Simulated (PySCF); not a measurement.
H₂O, charge -1, doublet, at the geometry of the source list (a state made from the parent by changing its charge; the spin is typed, not shown lowest) (in this run its highest filled SCF level lies above zero, so its values depend strongly on the basis, on diffuse functions most of all); PySCF with M062X/def2-SVP, IEF-PCM(n-hexane).

The PySCF input:
```python
from pyscf import gto, scf, dft, solvent

mol = gto.M(
    atom='''
O     0.01480000    0.37950000    0.02020000
H    -0.77760000   -0.16020000    0.00090000
H     0.76280000   -0.21930000   -0.02110000
''',
    basis='def2-svp',
    charge=-1,
    spin=1,
    verbose=4,
)

mf = dft.UKS(mol)
mf.xc = 'm062x'
mf = mf.PCM()
mf.with_solvent.method = 'IEF-PCM'
mf.with_solvent.eps = 1.8819
mf.with_solvent.r_probe = 0.5
mf.kernel()
```

Question: Write the output that PySCF gives for this input, abridged.

Answer: 
```
PySCF version 2.14.0

[INPUT] verbose = 4
[INPUT] num. atoms = 3
[INPUT] num. electrons = 11
[INPUT] charge = -1
[INPUT] spin (= nelec alpha-beta = 2S) = 1
[INPUT] symmetry False subgroup None
[INPUT] Mole.unit = angstrom
[INPUT] Symbol           X                Y                Z      unit          X                Y                Z       unit  Magmom
[INPUT]  1 O      0.014800000000   0.379500000000   0.020200000000 AA    0.027967946644   0.717151064272   0.038172467716 Bohr   0.0
[INPUT]  2 H     -0.777600000000  -0.160200000000   0.000900000000 AA   -1.469451034462  -0.302734125155   0.001700753512 Bohr   0.0
[INPUT]  3 H      0.762800000000  -0.219300000000  -0.021100000000 AA    1.441483087818  -0.414416939117  -0.039873221228 Bohr   0.0

nuclear repulsion = 9.17216860987733
number of shells = 12
number of NR pGTOs = 38
number of NR cGTOs = 24
basis = def2-svp
ecp = {}

******** <class 'pyscf.solvent._attach_solvent.PCMUKS'> ********
method = PCMUKS
initial guess = minao
damping factor = 0
level_shift factor = 0
DIIS = <class 'pyscf.scf.diis.CDIIS'>
diis_start_cycle = 1
diis_space = 8
diis_damp = 0
SCF conv_tol = 1e-09
SCF conv_tol_grad = None
SCF max_cycles = 50
direct_scf = True
direct_scf_tol = 1e-13
number electrons alpha = 6  beta = 5
XC library pyscf.dft.libxc version 7.1.2
    S. Lehtola, C. Steigemann, M. J. T. Oliveira, and M. A. L. Marques,  SoftwareX 7, 1–5 (2018)
XC functionals = m062x
    Y. Zhao and D. G. Truhlar,  Theor. Chem. Acc. 120, 215 (2008)
    Y. Zhao and D. G. Truhlar,  Theor. Chem. Acc. 120, 215 (2008)
radial grids:
    Treutler-Ahlrichs [JCP 102, 346 (1995); DOI:10.1063/1.469408] (M4) radial grids

becke partition: Becke, JCP 88, 2547 (1988); DOI:10.1063/1.454033
pruning grids: <function nwchem_prune>
grids dens level: 3
symmetrized grids: False
atomic radii adjust function: <function treutler_atomic_radii_adjust>
small_rho_cutoff = 0
******** <class 'pyscf.solvent.pcm.PCM'> (In testing) ********

WARN: PCM is an experimental feature. It is still in testing.
Features and APIs may be changed in the future.

lebedev_order = 29 (302 grids per sphere)
eps = 1.8819
frozen = False
Set gradient conv threshold to 3.16228e-05
tot grids = 33704
PCM E_diel = -1.44710361535602e-05
Solvent Energy = -1.44710361535602e-05
init E= -76.2177157753625

PCM E_diel = -0.0507850218381708
Solvent Energy = -0.0507850218381708
cycle= 1 E= -76.1315585861716  delta_E= 0.0862  |g|= 0.495  |ddm|= 2.35
PCM E_diel = -0.0507154188335897
Solvent Energy = -0.0507154188335897
cycle= 2 E= -76.1230532639495  delta_E= 0.00851  |g|= 0.545  |ddm|= 1.24
PCM E_diel = -0.0505032262610043
Solvent Energy = -0.0505032262610043
cycle= 3 E= -76.2295346497371  delta_E= -0.106  |g|= 0.0118  |ddm|= 0.459
PCM E_diel = -0.0504877977891343
Solvent Energy = -0.0504877977891343
cycle= 4 E= -76.2296549503759  delta_E= -0.00012  |g|= 0.00248  |ddm|= 0.0567
PCM E_diel = -0.0504884211919461
Solvent Energy = -0.0504884211919461
cycle= 5 E= -76.2296584952642  delta_E= -3.54e-06  |g|= 0.000363  |ddm|= 0.0056
PCM E_diel = -0.0504877893054633
Solvent Energy = -0.0504877893054633
cycle= 6 E= -76.2296586004722  delta_E= -1.05e-07  |g|= 8.46e-05  |ddm|= 0.00105
PCM E_diel = -0.0504877692244945
Solvent Energy = -0.0504877692244945
cycle= 7 E= -76.2296586061247  delta_E= -5.65e-09  |g|= 1.38e-05  |ddm|= 0.000209
PCM E_diel = -0.0504877442564231
Solvent Energy = -0.0504877442564231
cycle= 8 E= -76.2296586064081  delta_E= -2.83e-10  |g|= 2.29e-06  |ddm|= 4.58e-05
PCM E_diel = -0.0504877416124276
Solvent Energy = -0.0504877416124276
Extra cycle  E= -76.2296586064171  delta_E= -9.02e-12  |g|= 9.15e-07  |ddm|= 7e-06
converged SCF energy = -76.2296586064171  <S^2> = 0.75071621  2S+1 = 2.0007161
```
